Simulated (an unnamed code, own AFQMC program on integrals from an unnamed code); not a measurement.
# SiH₃+ (triplet): AFQMC on the coupled-cluster ladder at scale of all distances = 1.508, cc-pVDZ, part 2 of 2

unnamed code, Gaussian basis, and an in-house AFQMC program on its integrals; all values are calculated; cc-pVDZ, frozen cores. The steps go on from the part before.

**13. CCSDTQ on UHF**

Contents of in.yaml:

```yaml
crystal:
  periodic: [false, false, false]
  atoms:
    - {symbol: Si, position_ang: [0.000000, 0.102016, -0.118697]}
    - {symbol: H, position_ang: [0.000000, -1.848049, -1.241753]}
    - {symbol: H, position_ang: [0.662496, -0.497281, 2.274580]}
    - {symbol: H, position_ang: [-0.662496, -0.497281, 2.274580]}
basis:
  gaussian: {orbitals: cc-pVDZ}
total_charge: 1
magnetization: {spin_polarized: true, initial_magnetization: 2}
correlation: {method: ccsdtq, electrons: outside_noble_gas}
```

Command:

```sh
$ dft run in.yaml --threads 1 --pin off --events-out ev --progress --plain --max-ram 15360MiB --backend cuda --devices 0, --max-vram 18GiB
```

What it wrote, shortened:

```text
Functional definition: HF
  name "HF"
  cite "Fock, Z. Phys. 61, 126 (1930) doi:10.1007/BF01340294"
  parent pbe
[...]
600 factors; integrals over basis functions are off by at most 1.7e-7 eV
[...]
mean field -7894.78020707 eV, -290.1278213357 hartree, gradient 3.7e-6 eV, S^2 2.165289; 19 other end points of the search recorded, 0 dependent functions left out
determinant -7894.78020707 eV, -290.1278213357 hartree, with singles and doubles -7897.67482397 eV, -290.2341965446 hartree
determinant -7893.97305098 eV, -290.0981588962 hartree, with singles and doubles -7896.88286470 eV, -290.2050925784 hartree
determinant -7893.87142701 eV, -290.0944242846 hartree, with singles and doubles -7896.89736214 eV, -290.2056253493 hartree
determinant -7893.28753913 eV, -290.0729668006 hartree, with singles and doubles -7896.17363101 eV, -290.1790287209 hartree
[...]
determinant -7891.44272883 eV, -290.0051712726 hartree, with singles and doubles -7893.04975579 eV, -290.0642284240 hartree
determinant -7894.76403407 eV, -290.1272269888 hartree, with singles and doubles -7897.67996560 eV, -290.2343854962 hartree
determinant -7894.78020707 eV, -290.1278213357 hartree, with singles and doubles -7897.67722553 eV, -290.2342848005 hartree
determinant -7894.76403407 eV, -290.1272269888 hartree, with singles and doubles -7897.68115671 eV, -290.2344292684 hartree
5 core orbitals not correlated: weight in the atoms' cores, before any rotation towards them, 1.000 or more for the frozen orbitals, at most 0.000 for the correlated occupied ones
reference -7894.76403407 eV, -290.1272269888 hartree; 4, 2 occupied and 24, 26 virtual orbitals, 600 factors
second order -1.97855397 eV of doubles, -0.00000000 eV of singles
cycle   1  -2.51928958 eV  change   -5.4e-1 eV  update   8.1e-2
[...]
cycle  22  -2.99136316 eV  change   -1.2e-7 eV  update   5.3e-7
Total energy: -7897.75539723 eV, -290.2371575574 hartree
```

Run time: 28 s. Hardware: 1 × NVIDIA H100 80GB HBM3 with 1 thread of AMD EPYC 7R13 (Zen 3), shared host; peak host memory 1.6 GiB.

From the report: ⟨S²⟩ of the determinant 2.044 (pure triplet: 2.00); correlation -2.9914 eV; T1 0.025; largest double amplitude 0.12.

**14. Phaseless AFQMC, CISD trial on UHF**

It reads the integrals that the CCSD(T) run on this determinant wrote.

Command:

```sh
$ afqmc ham --method phaseless --trial cisd --walkers 4000 --populations 20 --least-time 60 --time-step 0.005 --steps-per-block 50 --equilibration-blocks 40 --max-blocks 4000 --target-error 0.00029 --factor-cut 1e-05 --start spin_pure --seed 2544 --release-times 0.24,0.51,0.99,1.62,2.4 --release-step 0.03 --release-every 3 --taylor-order 6
```

What it wrote:

```text
orbitals 28  electrons 4 2  factors 180 of 316
reference energy -290.12722614 Eh
CCSD correlation -0.10720163 Eh in 15 cycles, weight of the determinant in the CISD state 0.8853
energy of the start -290.233861 Eh
 block  time / (1/Eh)  mean weight  energy / Eh
     1     0.250  0.9999  -290.233342
     2     0.500  1.0000  -290.233441
     3     0.750  0.9999  -290.233758
     4     1.000  1.0000  -290.234119
     5     1.250  0.9998  -290.234430
     6     1.500  1.0000  -290.234671
     7     1.750  1.0000  -290.235075
     8     2.000  0.9999  -290.235359
     9     2.250  0.9998  -290.235476
    10     2.500  0.9999  -290.235746
    11     2.750  0.9999  -290.235897
    13     3.250  0.9997  -290.236095
    15     3.750  0.9999  -290.236220
    17     4.250  1.0000  -290.236148
    19     4.750  1.0000  -290.236104
    21     5.250  0.9999  -290.236635
    23     5.750  1.0001  -290.236847
    25     6.250  1.0000  -290.236583
    27     6.750  1.0001  -290.236662
    29     7.250  1.0000  -290.236479
    31     7.750  1.0001  -290.236546
    33     8.250  1.0000  -290.236619
    35     8.750  0.9999  -290.236888
    37     9.250  1.0002  -290.236660
    39     9.750  0.9999  -290.236695
    41    10.250  1.0000  -290.236501
    43    10.750  0.9999  -290.236147
    45    11.250  1.0000  -290.236803
    47    11.750  0.9997  -290.236474
    49    12.250  1.0002  -290.236475
    51    12.750  0.9999  -290.236648
    53    13.250  1.0002  -290.236832
    55    13.750  0.9999  -290.236614
    57    14.250  1.0002  -290.236798
    59    14.750  1.0001  -290.236659
    61    15.250  1.0002  -290.236664
    63    15.750  1.0001  -290.236591
    65    16.250  1.0000  -290.236709
    67    16.750  1.0000  -290.236691
    69    17.250  1.0000  -290.236672
    71    17.750  1.0001  -290.236632
    73    18.250  0.9998  -290.236285
    75    18.750  0.9999  -290.236176
    77    19.250  0.9998  -290.236247
    79    19.750  1.0000  -290.236544
    81    20.250  0.9999  -290.236754
    83    20.750  1.0001  -290.236871
    85    21.250  0.9999  -290.236927
    87    21.750  1.0001  -290.237227
    89    22.250  1.0000  -290.239296
error from the spread of 20 populations
released: time / (1/Eh)  energy / Eh  error  mean overlap
  0.24  -290.236666  0.000067  1.0015
  0.51  -290.236709  0.000056  1.0006
  0.99  -290.236888  0.000062  0.9972
  1.62  -290.237167  0.000204  0.9967
  2.40  -290.237063  0.000037  0.9934
energy -290.236677 +/- 0.000087 Eh
```

Hardware: 1 × NVIDIA H100 80GB HBM3 with 2 threads of AMD EPYC 7R13 (Zen 3), shared host.

Energy -7897.7423 ± 0.0024 eV. Caveats: constraint bias not in the error.

**15. AFQMC on the ladder**

The full CI on restricted orbitals is not used as the yardstick for these unrestricted rows.

On the UHF determinant, counted from CCSDTQ (a yardstick, not exact):

```
                                                level  energy (eV)  from CCSDTQ (meV)  statistical error (meV)
                                                   HF   -7894.7640            +2991.4                               
                                                  MP2   -7896.7425            +1012.9                               
                                                 CCSD   -7897.6811              +74.3                               
                                              CCSD(T)   -7897.7319              +23.5                               
                                             CCSDT(Q)   -7897.7548               +0.6                               
                                               CCSDTQ   -7897.7554                0.0                               
Phaseless AFQMC, CISD trial, step 0.005, 4000 walkers   -7897.7423              +13.1                      2.4
```

The functionals' totals stand on their own zeros and serve differences with other points: PBE -7906.475 eV; r2SCAN -7909.599 eV; PBE0 -7907.003 eV; B3LYP -7911.207 eV; wB97M-V -7909.441 eV; B2PLYP -7906.852 eV.

**16. Outcome**

What follows sums up all 2 parts.

| quantity | value |
| --- | --- |
| CCSD(T) on UHF from CCSDTQ | +23.5 meV |
| Phaseless AFQMC, CISD trial on UHF from CCSDTQ | +13.1 ± 2.4 meV |

On UHF the phaseless walk with the CISD trial lies +13.1 meV from CCSDTQ, 6 times its error bar. Error bars are statistical and leave out the constraint, the time step and what remains of the start.
